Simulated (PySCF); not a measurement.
PySCF input (M06-2X/def2-TZVPD):

```python
from pyscf import gto, scf, dft

mol = gto.M(
    atom='''
    F    -0.00000000   -0.00000000   -1.07291806
    Cl    0.00000000    0.00000000    0.56801544
    ''',
    basis='def2-tzvpd',
    charge=-1,
    spin=1,
    symmetry='C2v',
    verbose=4,
)

mf = dft.UKS(mol, xc='m062x').density_fit(auxbasis='def2-universal-jkfit')
mf.grids.level = 4
mf.conv_tol = 1e-9
mf.max_cycle = 100
mf.max_memory = 1500
mf.kernel()
if not mf.converged:
    mf = mf.newton()
    mf.kernel(mf.make_rdm1())
mf.analyze()
```

Output:

```
PySCF version 2.14.0

[INPUT] verbose = 4
[INPUT] num. atoms = 2
[INPUT] num. electrons = 27
[INPUT] charge = -1
[INPUT] spin (= nelec alpha-beta = 2S) = 1
[INPUT] symmetry C2v subgroup None
[INPUT] Mole.unit = angstrom
[INPUT] Symbol           X                Y                Z      unit          X                Y                Z       unit  Magmom
[INPUT]  1 F      0.000000000000   0.000000000000  -1.072918060000 AA    0.000000000000   0.000000000000  -2.027521287500 Bohr   0.0
[INPUT]  2 Cl     0.000000000000   0.000000000000   0.568015440000 AA    0.000000000000   0.000000000000   1.073393616124 Bohr   0.0

nuclear repulsion = 49.3402769038234
point group symmetry = Coov, use subgroup C2v
symmetry origin: [ 0.0000000e+00  0.0000000e+00 -4.3609063e-09]
symmetry axis x: [1. 0. 0.]
symmetry axis y: [0. 1. 0.]
symmetry axis z: [0. 0. 1.]
num. orbitals of irrep A1 = 38
num. orbitals of irrep A2 = 8
num. orbitals of irrep B1 = 20
num. orbitals of irrep B2 = 20
number of shells = 30
number of NR pGTOs = 127
number of NR cGTOs = 86
basis = def2-tzvpd
ecp = {}

******** <class 'pyscf.df.df_jk.DFSymAdaptedUKS'> ********
method = DFSymAdaptedUKS
initial guess = minao
damping factor = 0
level_shift factor = 0
DIIS = <class 'pyscf.scf.diis.CDIIS'>
diis_start_cycle = 1
diis_space = 8
diis_damp = 0
SCF conv_tol = 1e-09
SCF conv_tol_grad = None
SCF max_cycles = 100
direct_scf = False
number electrons alpha = 14  beta = 13
XC library pyscf.dft.libxc version 7.1.2
    S. Lehtola, C. Steigemann, M. J. T. Oliveira, and M. A. L. Marques,  SoftwareX 7, 1–5 (2018)
XC functionals = m062x
    Y. Zhao and D. G. Truhlar,  Theor. Chem. Acc. 120, 215 (2008)
    Y. Zhao and D. G. Truhlar,  Theor. Chem. Acc. 120, 215 (2008)
radial grids:
    Treutler-Ahlrichs [JCP 102, 346 (1995); DOI:10.1063/1.469408] (M4) radial grids

becke partition: Becke, JCP 88, 2547 (1988); DOI:10.1063/1.454033
pruning grids: <function nwchem_prune>
grids dens level: 4
symmetrized grids: C2v
atomic radii adjust function: <function treutler_atomic_radii_adjust>
small_rho_cutoff = 0
Freeze 0 electrons in irreps []
    27 free electrons in irreps A1 A2 B1 B2
Set gradient conv threshold to 3.16228e-05
[...]
beta  HOMO (B1) = -0.0962784182309733  LUMO (A1) = 0.161385044917532
  HOMO = 0.027657328624  LUMO = 0.161385044918  gap/eV = 3.63892
Extra cycle  E= -559.985414505834  delta_E= -5.34e-12  |g|= 1.27e-06  |ddm|= 6.88e-06
converged SCF energy = -559.985414505834  <S^2> = 0.75368585  2S+1 = 2.0036825
**** SCF Summaries ****
Total Energy =                        -559.985414505834001
Nuclear Repulsion Energy =              49.340276903823352
One-electron Energy =                 -880.632219972186022
Two-electron Energy =                  271.306528562528740
Two-electron Coulomb Energy =          310.228225460179033
DFT Exchange-Correlation Energy =      -38.921696897650293
HOMO-LUMO gap [eV] =                     3.638916509636074
Wave-function symmetry = A1
alpha occupancy for each irrep:     A1   A2   B1   B2
                                     8    0    3    3
beta  occupancy for each irrep:     A1   A2   B1   B2
                                     7    0    3    3
**** MO energy ****
alpha MO #1 (A1 #1), energy= -102.398175708372 occ= 1
alpha MO #2 (A1 #2), energy= -24.9660729025188 occ= 1
alpha MO #3 (A1 #3), energy= -9.55509136293172 occ= 1
alpha MO #4 (A1 #4), energy= -7.28401715027363 occ= 1
alpha MO #5 (B1 #1), energy= -7.27088227769412 occ= 1
alpha MO #6 (B2 #1), energy= -7.27088227769412 occ= 1
alpha MO #7 (A1 #5), energy= -1.08881167114378 occ= 1
alpha MO #8 (A1 #6), energy= -0.642961192690272 occ= 1
alpha MO #9 (A1 #7), energy= -0.346967908204761 occ= 1
alpha MO #10 (B1 #2), energy= -0.288721364760965 occ= 1
alpha MO #11 (B2 #2), energy= -0.288721364760963 occ= 1
alpha MO #12 (B1 #3), energy= -0.111829034500017 occ= 1
alpha MO #13 (B2 #3), energy= -0.111829034500023 occ= 1
alpha MO #14 (A1 #8), energy= 0.0276573286240094 occ= 1
alpha MO #15 (B1 #4), energy= 0.215282867239715 occ= 0
alpha MO #16 (B2 #4), energy= 0.215282867239717 occ= 0
alpha MO #17 (A1 #9), energy= 0.22753781128875 occ= 0
alpha MO #18 (A1 #10), energy= 0.246170934968825 occ= 0
alpha MO #19 (A1 #11), energy= 0.32960735760868 occ= 0
alpha MO #20 (B1 #5), energy= 0.338580616534607 occ= 0
alpha MO #21 (B2 #5), energy= 0.338580616534609 occ= 0
alpha MO #22 (A1 #12), energy= 0.417578500051377 occ= 0
alpha MO #23 (A2 #1), energy= 0.417578769585988 occ= 0
alpha MO #24 (B1 #6), energy= 0.480878493686481 occ= 0
alpha MO #25 (B2 #6), energy= 0.480878493686482 occ= 0
alpha MO #26 (A1 #13), energy= 0.484004061233155 occ= 0
alpha MO #27 (A1 #14), energy= 0.514728613962699 occ= 0
alpha MO #28 (A1 #15), energy= 0.708828897438295 occ= 0
alpha MO #29 (B1 #7), energy= 0.716394563644659 occ= 0
alpha MO #30 (B2 #7), energy= 0.716394563644666 occ= 0
alpha MO #31 (A1 #16), energy= 0.77544093440661 occ= 0
alpha MO #32 (A2 #2), energy= 0.775447682902575 occ= 0
alpha MO #33 (B1 #8), energy= 0.821765441957515 occ= 0
alpha MO #34 (B2 #8), energy= 0.821765441957522 occ= 0
alpha MO #35 (A1 #17), energy= 0.884950707585638 occ= 0
alpha MO #36 (A2 #3), energy= 0.884951890057182 occ= 0
alpha MO #37 (A1 #18), energy= 0.929148017343636 occ= 0
alpha MO #38 (B1 #9), energy= 0.933965082808461 occ= 0
alpha MO #39 (B2 #9), energy= 0.933965082808461 occ= 0
alpha MO #40 (A1 #19), energy= 1.00011322547959 occ= 0
alpha MO #41 (B1 #10), energy= 1.17793771146298 occ= 0
alpha MO #42 (B2 #10), energy= 1.17793771146297 occ= 0
alpha MO #43 (A1 #20), energy= 1.23435514709232 occ= 0
alpha MO #44 (A1 #21), energy= 1.29608352641596 occ= 0
alpha MO #45 (A1 #22), energy= 1.58610794538689 occ= 0
alpha MO #46 (A2 #4), energy= 2.19319511217458 occ= 0
alpha MO #47 (A1 #23), energy= 2.19319787088145 occ= 0
alpha MO #48 (A1 #24), energy= 2.19360585874518 occ= 0
alpha MO #49 (B1 #11), energy= 2.22351237217979 occ= 0
alpha MO #50 (B2 #11), energy= 2.22351237217979 occ= 0
alpha MO #51 (B1 #12), energy= 2.29827824212782 occ= 0
alpha MO #52 (B2 #12), energy= 2.29827824212782 occ= 0
alpha MO #53 (A1 #25), energy= 2.37977920775799 occ= 0
alpha MO #54 (A2 #5), energy= 2.37978895659262 occ= 0
alpha MO #55 (B1 #13), energy= 2.38106048088358 occ= 0
alpha MO #56 (B2 #13), energy= 2.38106048088359 occ= 0
alpha MO #57 (B1 #14), energy= 2.53054976794187 occ= 0
alpha MO #58 (B2 #14), energy= 2.5305497679419 occ= 0
alpha MO #59 (A1 #26), energy= 2.58035852710603 occ= 0
alpha MO #60 (A2 #6), energy= 2.58039331474555 occ= 0
alpha MO #61 (A1 #27), energy= 2.60600790318635 occ= 0
alpha MO #62 (A1 #28), energy= 2.76909122728662 occ= 0
alpha MO #63 (B1 #15), energy= 2.99135151116671 occ= 0
alpha MO #64 (B2 #15), energy= 2.99135151116671 occ= 0
alpha MO #65 (A1 #29), energy= 3.48654834176044 occ= 0
alpha MO #66 (B1 #16), energy= 3.70756199194166 occ= 0
alpha MO #67 (B2 #16), energy= 3.70756199194167 occ= 0
alpha MO #68 (A1 #30), energy= 4.19476648898022 occ= 0
alpha MO #69 (A1 #31), energy= 4.73968743492819 occ= 0
alpha MO #70 (A2 #7), energy= 7.18449530382066 occ= 0
alpha MO #71 (A1 #32), energy= 7.18453515828736 occ= 0
alpha MO #72 (B1 #17), energy= 7.19217077614345 occ= 0
alpha MO #73 (B2 #17), energy= 7.19217077614342 occ= 0
alpha MO #74 (B1 #18), energy= 7.32569513105027 occ= 0
alpha MO #75 (B2 #18), energy= 7.32569513105028 occ= 0
alpha MO #76 (A1 #33), energy= 7.44757840420427 occ= 0
alpha MO #77 (A2 #8), energy= 8.7341772373177 occ= 0
alpha MO #78 (A1 #34), energy= 8.73422716429565 occ= 0
alpha MO #79 (B1 #19), energy= 8.84327181686601 occ= 0
alpha MO #80 (B2 #19), energy= 8.84327181686599 occ= 0
alpha MO #81 (A1 #35), energy= 9.26115491423495 occ= 0
alpha MO #82 (B1 #20), energy= 11.0888624414775 occ= 0
alpha MO #83 (B2 #20), energy= 11.0888624414775 occ= 0
alpha MO #84 (A1 #36), energy= 11.52161652264 occ= 0
alpha MO #85 (A1 #37), energy= 25.1806929619362 occ= 0
alpha MO #86 (A1 #38), energy= 57.4673265609122 occ= 0
beta  MO #1 (A1 #1), energy= -102.391723685735 occ= 1
beta  MO #2 (A1 #2), energy= -24.9552365806189 occ= 1
beta  MO #3 (A1 #3), energy= -9.55229547529234 occ= 1
beta  MO #4 (A1 #4), energy= -7.26901230717063 occ= 1
beta  MO #5 (B1 #1), energy= -7.26839474193188 occ= 1
beta  MO #6 (B2 #1), energy= -7.26839474193188 occ= 1
beta  MO #7 (A1 #5), energy= -1.05304761966465 occ= 1
beta  MO #8 (A1 #6), energy= -0.611973572689813 occ= 1
beta  MO #9 (A1 #7), energy= -0.279385168679411 occ= 1
beta  MO #10 (B1 #2), energy= -0.275753750170761 occ= 1
beta  MO #11 (B2 #2), energy= -0.275753750170765 occ= 1
beta  MO #12 (B1 #3), energy= -0.0962784182309733 occ= 1
beta  MO #13 (B2 #3), energy= -0.096278418230975 occ= 1
beta  MO #14 (A1 #8), energy= 0.161385044917532 occ= 0
beta  MO #15 (B1 #4), energy= 0.200647596804211 occ= 0
beta  MO #16 (B2 #4), energy= 0.200647596804204 occ= 0
[...]
```

This state (charge -1, doublet) is run at the relaxed geometry of the species with charge 0 and multiplicity 1.
